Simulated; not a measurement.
In DFT-PBE with PAW potentials, MgTe in the zinc blende structure (F-43m) relaxes to a = 6.509 Å. Mg has 4 nearest neighbours from 2.82 Å (tetrahedral); Te has 4 nearest neighbours from 2.82 Å (tetrahedral). Its formation energy from the elements is -0.88 eV/atom, with no fitted shifts.

The Kohn–Sham gap is 2.33 eV (direct). The valence maximum lies at Γ and the conduction minimum at Γ.

Measured, for comparison: gap (eV) 3.67 [0 K or low temperature; 2 K; as given in arXiv:1206.3780] against 2.33 (no spin–orbit coupling). The calculation is for a static lattice.

The cell was relaxed with PBE under the symmetry of its start. The references are the lowest solids computed at this level, not always the standard phases. Spin–orbit coupling is left out wherever it is not named.

Potentials: the earlier of the program's two PAW sets.
